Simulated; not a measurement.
We consider B20 (FeSi-type) RuSi, described by PBEsol (plane waves, PAW).

Numerical settings: plane-wave cutoff 520 eV, 8×8×8 k mesh, Fermi–Dirac smearing 0.01 eV, no spin polarisation, scalar-relativistic PAW data made under PBE.

Cell (relaxed at this level):

```cif
data_Ru4Si4
_chemical_formula_sum 'Si4 Ru4'
_space_group_name_H-M_alt 'P213'
_space_group_IT_number 198
_space_group_name_Hall 'P 2ac 2ab 3'
_cell_length_a 4.68945
_cell_length_b 4.68945
_cell_length_c 4.68945
_cell_angle_alpha 90.000
_cell_angle_beta 90.000
_cell_angle_gamma 90.000
loop_
_atom_site_label
_atom_site_type_symbol
_atom_site_symmetry_multiplicity
_atom_site_Wyckoff_symbol
_atom_site_fract_x
_atom_site_fract_y
_atom_site_fract_z
_atom_site_occupancy
Si1 Si 4 a 0.83826 0.83826 0.83826 1
Ru1 Ru 4 a 0.13108 0.13108 0.13108 1
```

**Question.** Estimate the band gap, smallest direct gap on the k points sampled and Γ–Γ gap that the calculation returns.

**Answer.** 
* **band gap**: 0.22 eV
* **smallest direct gap on the k points sampled**: 0.33 eV
* **Γ–Γ gap**: 1.36 eV

Measured, for comparison: band gap 0.28 ± 0.03 eV (temperature not stated, not corrected to a static lattice, resistivity; middle of the range; as tabulated in Tomczak (2018), arXiv:1802.07220).

Spin–orbit coupling is not included.

Static lattice: no zero-point or thermal effects.
